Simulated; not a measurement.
**Ba: computed property card**

Ba:
Space group Im-3m (No. 229); a = b = c = 4.876 Å, α = β = γ = 90.00°

```json
[
 {"atom": "Ba", "site": "2a", "symmetry": "m-3m", "x": "0.0000", "y": "0.0000", "z": "0.0000"}
]
```
(The calculation used a cell of 1 atom; values per cell refer to that cell.)

Space group Im-3m (No. 229), bcc (W type); conventional cell a = b = c = 4.8760 Å, α = β = γ = 90.00°.

Method: the unnamed program at the PBEsol level (PAW). Geometry: relaxed at this level of theory. Other levels are named where they apply.

### Cell and energy

Volume per atom: 57.96 Å³
Density: 3.93 g/cm³

### Electronic structure

Electronic character: metallic (no gap)
Density of states at the Fermi level: 1.2 states/eV per atom (mean over ±0.08 eV)
Gap with spin–orbit coupling: none (metallic)

### Mechanics

- Bulk modulus (Birch–Murnaghan fit): 9.0 GPa
- Pressure derivative B′: 3.1
- Elastic constants (relaxed ions, GPa): C11 = 12.7, C12 = 7.5, C44 = 11.2
- Mechanical stability: stable (all eigenvalues of C positive)
- Hill bulk and shear moduli: 9.2 and 6.3 GPa
- Young's modulus: 15.4 GPa
- Poisson's ratio: 0.22
- Debye temperature from the elastic constants: 108 K

Measured values beside these (the calculation is for a static lattice, so differences also hold thermal and zero-point effects unless the basis says static lattice):

| quantity | measured | PBEsol | basis and source |
|---|---|---|---|
| a (Å) | 4.995 | 4.876 | static lattice; 0 K; as given in Gábor I. Csonka, John P. Perdew, Adrienn Ruzsinszky et al., Physical Review B (2009), arXiv:0903.4037 |
| B₀ (GPa) | 9.3 | 9.0 | static lattice; 0 K; corrected for temperature and zero-point phonon effects; as given in H. Levämäki, M. P. J. Punkkinen, K. Kokko et al., Physical Review B (2014), arXiv:1402.3671 |

The PBEsol relaxation kept the symmetry of its start. As this level gives no gap, shear constants depend on the k-mesh and smearing (Fermi–Dirac, 0.1 eV here). Scalar-relativistic: spin–orbit coupling is off unless named, which matters more the heavier the elements.

Potentials: the earlier of the program's two PAW sets. The files were generated under PBE; for other functionals the program regenerates the frozen cores, and for LDA and PBEsol the local potential too.
